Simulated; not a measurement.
**SiH3O (doublet): correlated methods under varied settings at distance Si1–O2 = 1.792 Å**

What do other methods and options give for SiH3O (doublet) at this geometry, and how long do they take?

The runs use an electronic-structure code, Gaussian basis; the settings change from run to run.

26 further runs of the same task are left out: 1 for a mislabelled method, 1 for a known fault of the program, 20 that didn't finish, 4 set aside as unsound or not needed.

**1. What is computed**

The geometry derives from a PBE0/def2-TZVP stationary point (not a proven minimum). One bond is set to the value named and the two fragments are kept rigid.

5 atoms, charge 0, spin multiplicity 2.

Atoms are counted from 1 here; the program's logs count them from 0.

Bond lengths: Si1–O2 1.792 Å, Si1–H3 1.493 Å, Si1–H4 1.485 Å, Si1–H5 1.485 Å. Angles: O2–Si1–H3 100.6°, O2–Si1–H4 112.5°, O2–Si1–H5 112.5°, H3–Si1–H4 110.4°, H3–Si1–H5 110.4°, H4–Si1–H5 110.2°.

**2. BCCD(T) on ROHF/cc-pVDZ**

in.yaml reads:

```yaml
crystal:
  periodic: [false, false, false]
  atoms:
    - {symbol: Si, position_ang: [0.004771, 0.000000, 0.578475]}
    - {symbol: O, position_ang: [-0.023360, 0.000002, -1.213304]}
    - {symbol: H, position_ang: [1.476980, -0.000114, 0.828881]}
    - {symbol: H, position_ang: [-0.619470, 1.217950, 1.155771]}
    - {symbol: H, position_ang: [-0.619658, -1.217854, 1.155771]}
basis:
  gaussian: {orbitals: cc-pVDZ}
magnetization: {spin_polarized: false, initial_magnetization: 1}
correlation: {method: bccd_t, electrons: valence, diis_vectors: 12}
accuracy: high
```

The run is started by

```bash
dft run in.yaml --threads 1 --pin off --events-out ev --progress --plain --max-ram 2393MiB
```

Output, cut to the lines that bear on the results:

```text
Functional definition: HF
  name "HF"
  cite "Fock, Z. Phys. 61, 126 (1930) doi:10.1007/BF01340294"
  parent pbe
[...]
1027 factors; integrals over basis functions are off by at most 3.5e-9 eV
[...]
mean field -9945.94638440 eV, -365.5067880219 hartree, gradient 2.4e-8 eV, S^2 0.750000; 10 other end points of the search recorded, 0 dependent functions left out
[...]
determinant -9945.94638440 eV, -365.5067880219 hartree, with singles and doubles -9953.69971022 eV, -365.7917174908 hartree
determinant -9945.85332238 eV, -365.5033680560 hartree, with singles and doubles -9953.58196882 eV, -365.7873905738 hartree
determinant -9943.75763473 eV, -365.4263529553 hartree, with singles and doubles -9951.50520604 eV, -365.7110709496 hartree
determinant -9945.94638440 eV, -365.5067880219 hartree, with singles and doubles -9953.70153440 eV, -365.7917845280 hartree
determinant -9945.85332238 eV, -365.5033680560 hartree, with singles and doubles -9953.58354436 eV, -365.7874484740 hartree
6 core orbitals not correlated: weight in the atoms' cores, before any rotation towards them, 1.000 or more for the frozen orbitals, at most 0.000 for the correlated occupied ones
reference -9945.94638440 eV, -365.5067880219 hartree; 7, 6 occupied and 34, 35 virtual orbitals, 1027 factors
second order -6.70071744 eV of doubles, -0.07278485 eV of singles
cycle   1  -7.74023538 eV  change    1.5e-2 eV  update   6.8e-3
[...]
cycle  23  -7.73984671 eV  change  -5.4e-10 eV  update   1.1e-9
perturbative correction -0.16303445 eV, -0.0059914057 hartree
Total energy: -9953.84926555 eV, -365.7972135478 hartree
```

Run time: 12 s. Hardware: 1 thread of Arm Neoverse V1, shared host.

From the report: correlation -7.9029 eV; largest double amplitude 0.03.

**3. MP2 on ROHF/cc-pVDZ**

Edit in.yaml of step 2 so:

```diff
@@ -11,3 +11,2 @@
 magnetization: {spin_polarized: false, initial_magnetization: 1}
-correlation: {method: bccd_t, electrons: valence, diis_vectors: 12}
-accuracy: high
+correlation: {method: mp2, electrons: all}
```

The command is unchanged.

Output, cut to the lines that bear on the results:

```text
Functional definition: HF
  name "HF"
  cite "Fock, Z. Phys. 61, 126 (1930) doi:10.1007/BF01340294"
  parent pbe
[...]
440 factors; integrals over basis functions are off by at most 1.1e-3 eV
[...]
mean field -9945.94630966 eV, -365.5067852756 hartree, gradient 2.6e-6 eV, S^2 0.750000; 9 other end points of the search recorded, 0 dependent functions left out
[...]
reference -9945.94630966 eV, -365.5067852756 hartree; 13, 12 occupied and 34, 35 virtual orbitals, 440 factors
second order -6.95641113 eV of doubles, -0.07347960 eV of singles
Total energy: -9952.97620040 eV, -365.7651289950 hartree
```

It took 1.7 s on 1 thread of Arm Neoverse V1, shared host.

**4. MP2 on ROHF/def2-mTZVP**

Edit in.yaml of step 3 so:

```diff
@@ -9,4 +9,4 @@
 basis:
-  gaussian: {orbitals: cc-pVDZ}
+  gaussian: {orbitals: def2-mTZVP}
 magnetization: {spin_polarized: false, initial_magnetization: 1}
-correlation: {method: mp2, electrons: all}
+correlation: {method: mp2, electrons: outside_noble_gas}
```

Same command.

Output, cut to the lines that bear on the results:

```text
Functional definition: HF
  name "HF"
  cite "Fock, Z. Phys. 61, 126 (1930) doi:10.1007/BF01340294"
  parent pbe
[...]
502 factors; integrals over basis functions are off by at most 9.9e-4 eV
[...]
mean field -9946.73788893 eV, -365.5358752770 hartree, gradient 7.6e-6 eV, S^2 0.750000; 9 other end points of the search recorded, 0 dependent functions left out
[...]
6 core orbitals not correlated: weight in the atoms' cores, before any rotation towards them, 1.000 or more for the frozen orbitals, at most 0.000 for the correlated occupied ones
reference -9946.73788893 eV, -365.5358752770 hartree; 7, 6 occupied and 42, 43 virtual orbitals, 502 factors
second order -6.48950813 eV of doubles, -0.07629184 eV of singles
Total energy: -9953.30368890 eV, -365.7771639754 hartree
```

Run time: 2.4 s. Hardware: 1 thread of Arm Neoverse V1, shared host.

**5. HF/cc-pVDZ**

Edit in.yaml of step 4 so:

```diff
@@ -9,4 +9,5 @@
 basis:
-  gaussian: {orbitals: def2-mTZVP}
-magnetization: {spin_polarized: false, initial_magnetization: 1}
-correlation: {method: mp2, electrons: outside_noble_gas}
+  gaussian: {orbitals: cc-pVDZ}
+magnetization: {spin_polarized: true, initial_magnetization: 1}
+hamiltonian: {xc: hf}
+output: {forces: true, orbitals: {seedname: orbitals}}
```

Same command.

Output, cut to the lines that bear on the results:

```text
Functional definition: HF
  name "HF"
  cite "Fock, Z. Phys. 61, 126 (1930) doi:10.1007/BF01340294"
  parent pbe
[...]
440 factors; integrals over basis functions are off by at most 1.1e-3 eV
[...]
mean field -9946.05267910 eV, -365.5106942804 hartree, gradient 5.2e-6 eV, S^2 0.756864; 4 other end points of the search recorded, 0 dependent functions left out
[...]
reference -9946.05267910 eV, -365.5106942804 hartree; 13, 12 occupied and 34, 35 virtual orbitals, 440 factors
Total energy: -9946.05267910 eV, -365.5106942804 hartree
Atom 0 at     0.004771     0.000000     0.578475 Å, force     0.526305    -0.000041    -1.504490 eV/Å
Atom 1 at    -0.023360     0.000002    -1.213304 Å, force    -0.195134     0.000015     1.901217 eV/Å
Atom 2 at     1.476980    -0.000114     0.828881 Å, force    -0.231418     0.000018     0.019029 eV/Å
Atom 3 at    -0.619470     1.217950     1.155771 Å, force    -0.049882    -0.078689    -0.207878 eV/Å
Atom 4 at    -0.619658    -1.217854     1.155771 Å, force    -0.049870     0.078696    -0.207878 eV/Å
Dipole moment:    -0.043802     0.000003     0.425929 e Å
```

Run time: 1 s. Hardware: 1 thread of Arm Neoverse V1, shared host.

From the report: ⟨S²⟩ of the determinant 0.757 (pure doublet: 0.75).

**6. NEVPT2(7,6)/cc-pVDZ**

Edit in.yaml of step 5 so:

```diff
@@ -9,5 +9,5 @@
 basis:
-  gaussian: {orbitals: cc-pVDZ}
-magnetization: {spin_polarized: true, initial_magnetization: 1}
-hamiltonian: {xc: hf}
-output: {forces: true, orbitals: {seedname: orbitals}}
+  gaussian: {orbitals: cc-pVDZ, point_charges: [{charge: -1.00, position_ang: [5.454, -0.579, 0.893]}]}
+magnetization: {spin_polarized: false, initial_magnetization: 1}
+correlation: {method: sc_nevpt2, electrons: valence, active_space: {window: {electrons: 7, orbitals: 6}}}
+output: {forces: true}
```

Same command.

Output, cut to the lines that bear on the results:

```text
Functional definition: HF
  name "HF"
  cite "Fock, Z. Phys. 61, 126 (1930) doi:10.1007/BF01340294"
  parent pbe
[...]
440 factors; integrals over basis functions are off by at most 1.1e-3 eV
[...]
mean field -9946.01570735 eV, -365.5093355934 hartree, gradient 1.6e-6 eV, S^2 0.750000; 7 other end points of the search recorded, 0 dependent functions left out
reference -9946.01570735 eV, -365.5093355934 hartree; 13, 12 occupied and 34, 35 virtual orbitals, 440 factors
state -9947.44614500 eV, -365.5619032076 hartree
state -9947.44614500 eV, -365.5619032076 hartree; corrected -9952.60519791 eV, -365.7514949050 hartree
state -9946.75358232 eV, -365.5364519986 hartree
state -9946.75358232 eV, -365.5364519986 hartree; corrected -9952.68043650 eV, -365.7542598721 hartree
state -9946.75358232 eV, -365.5364519986 hartree; corrected -9952.68043650 eV, -365.7542598721 hartree
state -9947.43834841 eV, -365.5616166881 hartree
state -9947.43834841 eV, -365.5616166881 hartree; corrected -9952.60749817 eV, -365.7515794383 hartree
state -9946.75358232 eV, -365.5364519986 hartree; corrected -9952.68043650 eV, -365.7542598721 hartree
[...]
WARN: the results are in doubt because another end's mean lies 0.693 eV lower, and its corrected mean 0.075 eV higher
WARN: the results are in doubt because close orbitals or states may skew the forces
Total energy: -9952.68043650 eV, -365.7542598721 hartree
Atom 0 at     0.004771     0.000000     0.578475 Å, force     0.986509    -0.057936    -1.584195 eV/Å
Atom 1 at    -0.023360     0.000002    -1.213304 Å, force    -0.253263     0.020366     1.452619 eV/Å
Atom 2 at     1.476980    -0.000114     0.828881 Å, force    -0.220985     0.011238     0.050983 eV/Å
Atom 3 at    -0.619470     1.217950     1.155771 Å, force    -0.227571     0.257732     0.026335 eV/Å
Atom 4 at    -0.619658    -1.217854     1.155771 Å, force    -0.236030    -0.237805     0.032584 eV/Å
Dipole moment:     0.109275    -0.009197     0.402068 e Å
In doubt: another end's mean lies 0.693 eV lower, and its corrected mean 0.075 eV higher
In doubt: close orbitals or states may skew the forces
```

Run time: 7 s. Hardware: 1 thread of Arm Neoverse V1, shared host.

From the report: 300 determinants; active occupations 2.00, 1.98, 1.98, 1.00, 0.02, 0.01. The program marks this result as in doubt; its last lines say why.

**7. CASCI(15,8)/STO-3G**

Edit in.yaml of step 6 so:

```diff
@@ -9,5 +9,5 @@
 basis:
-  gaussian: {orbitals: cc-pVDZ, point_charges: [{charge: -1.00, position_ang: [5.454, -0.579, 0.893]}]}
+  gaussian: {orbitals: STO-3G, fitting: {mean_field: def2-universal-jkfit}}
 magnetization: {spin_polarized: false, initial_magnetization: 1}
-correlation: {method: sc_nevpt2, electrons: valence, active_space: {window: {electrons: 7, orbitals: 6}}}
+correlation: {active_space: {window: {electrons: 15, orbitals: 8}, fixed_orbitals: true}}
 output: {forces: true}
```

Launched as before.

Output, cut to the lines that bear on the results:

```text
Functional definition: HF
  name "HF"
  cite "Fock, Z. Phys. 61, 126 (1930) doi:10.1007/BF01340294"
  parent pbe
[...]
259 factors; integrals over basis functions are off by at most 7.5e-3 eV
[...]
mean field -9827.67039057 eV, -361.1602254193 hartree, gradient 2.9e-6 eV, S^2 0.750000; 8 other end points of the search recorded, 0 dependent functions left out
reference -9827.67039057 eV, -361.1602254193 hartree; 13, 12 occupied and 4, 5 virtual orbitals, 259 factors
state -9827.67039057 eV, -361.1602254193 hartree
[...]
Total energy: -9827.67039057 eV, -361.1602254193 hartree
Atom 0 at     0.004771     0.000000     0.578475 Å, force     0.940248    -0.000073    -0.569858 eV/Å
Atom 1 at    -0.023360     0.000002    -1.213304 Å, force    -0.336437     0.000026     2.033423 eV/Å
Atom 2 at     1.476980    -0.000114     0.828881 Å, force    -1.862388     0.000144     0.003095 eV/Å
Atom 3 at    -0.619470     1.217950     1.155771 Å, force     0.629183    -1.375842    -0.733330 eV/Å
Atom 4 at    -0.619658    -1.217854     1.155771 Å, force     0.629395     1.375745    -0.733330 eV/Å
Dipole moment:    -0.042965     0.000003     0.267657 e Å
```

Run time: 0.21 s. Hardware: 1 thread of Arm Neoverse V1, shared host.

From the report: 5 determinants; active occupations 2.00, 2.00, 2.00, 2.00, 2.00, 2.00, 2.00, 1.00. With so small a space the active step adds no correlation: the energy is the mean field's.

**8. BCCD(T) on ROHF/6-31G***

Edit in.yaml of step 7 so:

```diff
@@ -9,5 +9,4 @@
 basis:
-  gaussian: {orbitals: STO-3G, fitting: {mean_field: def2-universal-jkfit}}
+  gaussian: {orbitals: "6-31G*"}
 magnetization: {spin_polarized: false, initial_magnetization: 1}
-correlation: {active_space: {window: {electrons: 15, orbitals: 8}, fixed_orbitals: true}}
-output: {forces: true}
+correlation: {method: bccd_t, electrons: outside_noble_gas}
```

Launched as before.

Output, cut to the lines that bear on the results:

```text
Functional definition: HF
  name "HF"
  cite "Fock, Z. Phys. 61, 126 (1930) doi:10.1007/BF01340294"
  parent pbe
[...]
388 factors; integrals over basis functions are off by at most 8.0e-4 eV
[...]
mean field -9945.41039089 eV, -365.4870906240 hartree, gradient 1.6e-6 eV, S^2 0.750000; 10 other end points of the search recorded, 0 dependent functions left out
[...]
determinant -9945.41039089 eV, -365.4870906240 hartree, with singles and doubles -9952.23929035 eV, -365.7380480504 hartree
determinant -9945.31381288 eV, -365.4835414474 hartree, with singles and doubles -9952.11674494 eV, -365.7335445894 hartree
determinant -9943.15250579 eV, -365.4041148769 hartree, with singles and doubles -9949.98413604 eV, -365.6551726582 hartree
determinant -9945.41039089 eV, -365.4870906240 hartree, with singles and doubles -9952.24117804 eV, -365.7381174215 hartree
determinant -9945.31381288 eV, -365.4835414474 hartree, with singles and doubles -9952.11841406 eV, -365.7336059284 hartree
[...]
6 core orbitals not correlated: weight in the atoms' cores, before any rotation towards them, 1.000 or more for the frozen orbitals, at most 0.000 for the correlated occupied ones
reference -9945.41039089 eV, -365.4870906240 hartree; 7, 6 occupied and 27, 28 virtual orbitals, 388 factors
second order -5.89931272 eV of doubles, -0.07197026 eV of singles
cycle   1  -6.81675822 eV  change    1.4e-2 eV  update   7.5e-3
[...]
cycle   9  -6.81493426 eV  change   -4.7e-6 eV  update   9.7e-6
perturbative correction -0.14718768 eV, -0.0054090475 hartree
Total energy: -9952.37251283 eV, -365.7429438862 hartree
```

It took 4.1 s on 1 thread of Arm Neoverse V1, shared host.

From the report: correlation -6.9621 eV; largest double amplitude 0.03.

**9. NEVPT2(7,6)/cc-pVDZ**

Edit in.yaml of step 8 so:

```diff
@@ -9,4 +9,5 @@
 basis:
-  gaussian: {orbitals: "6-31G*"}
+  gaussian: {orbitals: cc-pVDZ, point_charges: [{charge: 1.00, position_ang: [5.578, 0.603, -0.487]}]}
 magnetization: {spin_polarized: false, initial_magnetization: 1}
-correlation: {method: bccd_t, electrons: outside_noble_gas}
+correlation: {method: sc_nevpt2, electrons: valence, active_space: {window: {electrons: 7, orbitals: 6}, states: [{multiplicity: 2, weights: [1, 1, 0.5, 1]}]}}
+output: {forces: true}
```

The command is unchanged.

Output, cut to the lines that bear on the results:

```text
Functional definition: HF
  name "HF"
  cite "Fock, Z. Phys. 61, 126 (1930) doi:10.1007/BF01340294"
  parent pbe
[...]
854 factors; integrals over basis functions are off by at most 2.2e-7 eV
[...]
mean field -9945.98886530 eV, -365.5083491664 hartree, gradient 7.2e-6 eV, S^2 0.750000; 8 other end points of the search recorded, 0 dependent functions left out
reference -9945.98886530 eV, -365.5083491664 hartree; 13, 12 occupied and 34, 35 virtual orbitals, 854 factors
state -9946.93961496 eV, -365.5432885721 hartree
state -9946.56694522 eV, -365.5295932115 hartree
state -9944.13898299 eV, -365.4403672454 hartree
state -9940.22092031 eV, -365.2963810977 hartree
state -9946.93961496 eV, -365.5432885721 hartree; corrected -9952.63551851 eV, -365.7526091665 hartree
state -9946.56694522 eV, -365.5295932115 hartree; corrected -9952.61962186 eV, -365.7520249753 hartree
[...]
state -9946.56694522 eV, -365.5295932115 hartree; corrected -9952.61962186 eV, -365.7520249753 hartree
state -9944.13898299 eV, -365.4403672454 hartree; corrected -9950.37113010 eV, -365.6693944274 hartree
state -9940.22092031 eV, -365.2963810977 hartree; corrected -9946.89991629 eV, -365.5418296728 hartree
[...]
WARN: the results are in doubt because close orbitals or states may skew the forces
Total energy: -9950.66874906 eV, -365.6803317224 hartree
Atom 0 at     0.004771     0.000000     0.578475 Å, force     0.971736     0.898088    -3.795040 eV/Å
Atom 1 at    -0.023360     0.000002    -1.213304 Å, force    -0.161916     0.034342     2.334795 eV/Å
Atom 2 at     1.476980    -0.000114     0.828881 Å, force    -0.026162    -0.208276     0.513810 eV/Å
Atom 3 at    -0.619470     1.217950     1.155771 Å, force    -0.314270    -0.074698     0.282503 eV/Å
Atom 4 at    -0.619658    -1.217854     1.155771 Å, force    -0.422615    -0.642863     0.694883 eV/Å
Dipole moment:    -0.218570    -0.065629     0.632635 e Å
In doubt: close orbitals or states may skew the forces
```

Wall time 25 s (1 thread of Arm Neoverse V1, shared host).

From the report: 300 determinants; active occupations (of the averaged states) 1.82, 1.71, 1.71, 1.68, 0.05, 0.03. The program marks this result as in doubt; its last lines say why.

**10. CCSD on UHF/cc-pVDZ**

in.yaml reads:

```yaml
crystal:
  periodic: [false, false, false]
  atoms:
    - {symbol: Si, position_ang: [0.004771, 0.000000, 0.578475]}
    - {symbol: O, position_ang: [-0.023360, 0.000002, -1.213304]}
    - {symbol: H, position_ang: [1.476980, -0.000114, 0.828881]}
    - {symbol: H, position_ang: [-0.619470, 1.217950, 1.155771]}
    - {symbol: H, position_ang: [-0.619658, -1.217854, 1.155771]}
basis:
  gaussian: {orbitals: cc-pVDZ}
magnetization: {spin_polarized: true, initial_magnetization: 1}
correlation: {method: ccsd, electrons: outside_noble_gas}
```

Same command.

Output, cut to the lines that bear on the results:

```text
Functional definition: HF
  name "HF"
  cite "Fock, Z. Phys. 61, 126 (1930) doi:10.1007/BF01340294"
  parent pbe
[...]
440 factors; integrals over basis functions are off by at most 1.1e-3 eV
[...]
mean field -9946.05267910 eV, -365.5106942804 hartree, gradient 1.4e-6 eV, S^2 0.756864; 7 other end points of the search recorded, 0 dependent functions left out
determinant -9946.05267910 eV, -365.5106942804 hartree, with singles and doubles -9953.70131685 eV, -365.7917765333 hartree
determinant -9945.95610315 eV, -365.5071451797 hartree, with singles and doubles -9953.58349414 eV, -365.7874466286 hartree
determinant -9943.86399191 eV, -365.4302615095 hartree, with singles and doubles -9951.50721538 eV, -365.7111447913 hartree
determinant -9946.05267910 eV, -365.5106942804 hartree, with singles and doubles -9953.70318477 eV, -365.7918451781 hartree
determinant -9945.95610315 eV, -365.5071451797 hartree, with singles and doubles -9953.58515536 eV, -365.7875076773 hartree
6 core orbitals not correlated: weight in the atoms' cores, before any rotation towards them, 1.000 or more for the frozen orbitals, at most 0.000 for the correlated occupied ones
reference -9946.05267910 eV, -365.5106942804 hartree; 7, 6 occupied and 34, 35 virtual orbitals, 440 factors
second order -6.66803472 eV of doubles, -0.00000000 eV of singles
cycle   1  -7.65050866 eV  change   -3.0e-6 eV  update   3.1e-6
Total energy: -9953.70318776 eV, -365.7918452878 hartree
```

Wall time 4.1 s (1 thread of Arm Neoverse V1, shared host).

From the report: ⟨S²⟩ of the determinant 0.757 (pure doublet: 0.75); correlation -7.6505 eV; T1 0.017; largest double amplitude 0.03.

**11. The runs in one table**

Where basis and cores are those of an earlier UCCSDT(Q)/cc-pVDZ run (-9953.8875 eV), and the state is the same kind, the miss against it is given. † marks a result that the program doubts.

```tsv
level	correlated	functions	energy (eV)	from UCCSDT(Q) (meV)	time
BCCD(T) on ROHF/cc-pVDZ	valence	47	-9953.8493	38.3	12 s
MP2 on ROHF/cc-pVDZ	all	47	-9952.9762		1.7 s
MP2 on ROHF/def2-mTZVP	outside noble gas	55	-9953.3037		2.4 s
HF/cc-pVDZ		47	-9946.0527	7834.9	1 s
NEVPT2(7,6)/cc-pVDZ (beside a point charge) †	valence	47	-9952.6804		7 s
CASCI(15,8)/STO-3G		17	-9827.6704		0.21 s
BCCD(T) on ROHF/6-31G*	outside noble gas	40	-9952.3725		4.1 s
NEVPT2(7,6)/cc-pVDZ (mean of several states, beside a point charge) †	valence	47	-9950.6687		25 s
CCSD on UHF/cc-pVDZ	outside noble gas	47	-9953.7032	184.3	4.1 s
```

**12. What came out**

```
quantity                                                                        value
    runs                                                                            9
quickest                                                   CASCI(15,8)/STO-3G, 0.21 s
 slowest  NEVPT2(7,6)/cc-pVDZ (mean of several states, beside a point charge) †, 25 s
```

What this shows: Total energies in different bases, with other cores or another treatment of relativity can't be set against each other. NEVPT2(7,6)/cc-pVDZ (mean of several states, beside a point charge) † took 119 times as long as CASCI(15,8)/STO-3G; the jobs differ in more than the method. Among the correlated runs with a miss given, it spans +38 to +184 meV. Hartree-Fock, CASSCF and CASCI lack dynamic correlation by design.
